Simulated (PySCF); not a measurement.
**β–propiolactone: calculation against experiment**

**Experimental background.**

NIST CCCBDB Release 22 (SRD 101), experimental dipoles lists, for the gas: dipole moment (microwave Stark effect) 4.18 D.

The results are set against them at the end.

Β–propiolactone, C3H4O2.
Numbering: `[O:1]=[C:2]1[CH2:3][CH2:4][O:5]1` (hydrogens: H6, H7 on C3; H8, H9 on C4)

Geometry (PBE0-D3(BJ)/def2-SVP, Å), atoms numbered from 1 in this order:
```
atom  x, y, z in Å
O1     1.934   -0.677   -1.147
C2     0.910   -0.449   -0.595
C3     0.275    0.701    0.174
C4    -0.901   -0.268    0.287
O5    -0.168   -1.267   -0.458
H6     0.797    0.958    1.106
H7     0.115    1.609   -0.424
H8    -1.821    0.020   -0.241
H9    -1.142   -0.627    1.298
```

Runs made with PySCF (gas phase, on this PBE0-D3(BJ)/def2-SVP geometry; no spin–orbit coupling):

| level | job | basis functions |
| --- | --- | --- |
| PBE0-D3(BJ)/def2-SVP, grid level 1 | geometry optimisation from an MMFF94s start | 90 |
| B3LYP/pcSseg-2 | shieldings, ring-centre shieldings | 236 |
| PBE0/pcSseg-1 | shieldings, ring-centre shieldings, charges and field gradients | 105 |
| PBE0/def2-SVPD | 10 singlets by full TDDFT, 4 Tamm–Dancoff triplets, polarisability, ΔSCF ions | 138 |
| BHandHLYP/def2-SVPD | 10 singlets by full TDDFT, 4 Tamm–Dancoff triplets, polarisability, ΔSCF ions | 138 |
| CAM-B3LYP/def2-SVPD | 10 singlets by full TDDFT, 4 Tamm–Dancoff triplets, polarisability, ΔSCF ions | 138 |
| HF/def2-SVPD | 10 singlets by TDHF, 4 Tamm–Dancoff triplets, polarisability, ΔSCF ions | 138 |
| LDA/def2-SVPD | 10 singlets by full TDDFT, 4 Tamm–Dancoff triplets, polarisability, ΔSCF ions | 138 |
| PBE/def2-SVPD | 10 singlets by full TDDFT, 4 Tamm–Dancoff triplets, polarisability, ΔSCF ions | 138 |
| PBE0/def2-SVP | 10 singlets by full TDDFT, 4 Tamm–Dancoff triplets, polarisability | 90 |
| PBE0/def2-TZVP | 10 singlets by full TDDFT, 4 Tamm–Dancoff triplets, polarisability | 179 |
| wB97X-D/def2-SVPD | 10 singlets by full TDDFT, 4 Tamm–Dancoff triplets, polarisability, ΔSCF ions | 138 |

## Comparison

**Dipole moment.** Measured: 4.18 D (NIST CCCBDB Release 22 (SRD 101), experimental dipoles).

```
               level  computed (D)  computed − measured (D)  % (from the printed values)
PBE0-D3(BJ)/def2-SVP          4.08                    -0.10                           -2
      B3LYP/pcSseg-2          4.31                    +0.13                           +3
       PBE0/pcSseg-1          4.29                    +0.11                           +3
      PBE0/def2-SVPD          4.32                    +0.14                           +3
 BHandHLYP/def2-SVPD          4.55                    +0.37                           +9
 CAM-B3LYP/def2-SVPD          4.44                    +0.26                           +6
        HF/def2-SVPD          4.83                    +0.65                          +16
       LDA/def2-SVPD          4.24                    +0.06                           +1
       PBE/def2-SVPD          4.13                    -0.05                           -1
       PBE0/def2-SVP          4.08                    -0.10                           -2
      PBE0/def2-TZVP          4.20                    +0.02                            0
   wB97X-D/def2-SVPD          4.40                    +0.22                           +5
```

12 of the 16 levels run are shown, the closest and the furthest among them. Closest is PBE0/def2-TZVP (+0.02 D), furthest HF/def2-SVPD (+0.65 D); one molecule doesn't rank methods. The computed dipoles belong to one fixed geometry; measured ones are averaged over vibrations unless marked μe. Magnitudes are compared, not signs.

No measured geometry was used, and the causes of the misses weren't examined.

Run times: 12 timed runs behind this (inputs of 9 atoms) needed 7.1 to 50 s of wall time each (median 32 s), on one thread of Intel Xeon Platinum 8375C (where recorded). Among them: TDDFT HF/def2-SVPD, 7.1 s; PBE0/pcSseg-1 NMR shielding, 9.1 s; B3LYP/pcSseg-2 NMR shielding, 28 s; TDDFT PBE0/def2-SVPD, 38 s; TDDFT CAM-B3LYP/def2-SVPD, 40 s; TDDFT PBE/def2-SVPD, 50 s. This isn't a like-for-like benchmark. Some hosts were shared with other jobs.
